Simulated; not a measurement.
**Property card for TaNO**

TaNO:
```xyz
12
Lattice="4.9714 0.0000 0.0000 0.0000 5.0348 0.0000 -0.8682 0.0000 5.1129" Properties=species:S:1:pos:R:3 pbc="T T T"
Ta     0.8350     2.2895     3.6614
Ta     3.2682     2.7453     1.4516
Ta     2.8341     4.8069     4.0080
Ta     1.2691     0.2279     1.1049
N      1.3592     3.7460     5.0049
N      2.7440     1.2888     0.1080
N      2.3099     1.2286     2.6645
N      1.7933     3.8063     2.4484
O      0.0079     1.6405     1.7737
O      4.0953     3.3943     3.3392
O      4.5294     4.1579     0.7827
O     -0.4262     0.8769     4.3302
```

Space group P2_1/c (No. 14); conventional cell a = 4.971 Å, b = 5.035 Å, c = 5.186 Å, α = γ = 90.00°, β = 99.64°.

Method: the unnamed program at the r²SCAN level (PAW). Geometry: relaxed at this level of theory. Other levels are named where they apply.

### Cell and energy

- Volume per atom = 10.66 Å³
- Density = 10.95 g/cm³
- Formation energy from the elements (no fitted shifts) = -2.16 eV/atom

### Electronic structure

* **Band gap**: 2.34 eV (indirect)
* **Valence-band maximum**: on the Γ–Z line, 65 % of the way from Γ (k = 0.000, 0.323, 0.000 in fractions of the reciprocal vectors)
* **Conduction-band minimum**: at Y2 (k = 0.500, 0.000, 0.000 in fractions of the reciprocal vectors)
* **Smallest direct gap on the standard path**: 2.58 eV
* **Electron effective mass**: 0.71, 0.95, 1.1 mₑ (principal values)
* **Electron effective mass with spin–orbit coupling**: 0.72, 0.97, 1.1 mₑ (principal values)
* **Hole effective mass**: 0.60, 1.6, 6.4 mₑ (principal values)
* **Hole effective mass with spin–orbit coupling**: 0.62, 1.5, 8.0 mₑ (principal values)
* **HSE06 gap on the r²SCAN cell**: 3.14 eV
* **Gap with spin–orbit coupling**: 2.34 eV

### Mechanics

- Bulk modulus (Birch–Murnaghan fit) = 271 GPa
- Pressure derivative B′ = 4.4
- Elastic constants (relaxed ions, GPa) = C11 = 474, C22 = 571, C33 = 505, C12 = 195, C13 = 162, C23 = 191, C44 = 112, C55 = 120, C66 = 174, C15 = 54.9, C25 = -9.1, C35 = -30.4, C46 = -3.2
- Mechanical stability = stable (all eigenvalues of C positive)
- Hill bulk and shear moduli = 292 and 142 GPa
- Young's modulus = 367 GPa
- Poisson's ratio = 0.29
- Debye temperature from the elastic constants = 544 K

### Dielectric response

- Electronic dielectric constant ε∞ (DFPT): 7.14 (xx), 8.70 (yy), 7.85 (zz)
- Static dielectric constant ε0 (ions relaxed, cell fixed): 21.3 (xx), 33.2 (yy), 21.1 (zz)
- Born charges (a third of the trace): Ta +6.36, N -3.45, O -2.91 e

### Phonons

Highest zone-centre frequency (without LO–TO term): 845 cm⁻¹
Zone-centre stability: no imaginary mode at Γ

### Charges

- Bader charges: Ta +2.84, N -1.58, O -1.26 e

Measured values beside these (the calculation is for a static lattice, so differences also hold thermal and zero-point effects unless the basis says static lattice):

| quantity | measured | r²SCAN | basis and source |
|---|---|---|---|
| gap (eV) | 2.50 | 2.34 (2.34 with spin–orbit coupling); HSE06 3.14 | optical gap; temperature not stated; as given in Shiyou Chen, Lin-Wang Wang, Applied Physics Letters (2011), arXiv:1110.5603 |

The first step of the workflow began from a Materials Project structure, measured or hypothetical; the Crystallography Open Database files this formula in space group No. 14, but the cells were not matched. Whether it is the stable phase at ambient conditions was not checked. The r²SCAN relaxation kept the symmetry of its start. No spin polarisation was allowed. The references are the lowest solids computed at this level, not always the standard phases (solids in place of the gases). Spin–orbit coupling is left out wherever it is not named.

Potentials: the later of the program's two PAW sets.
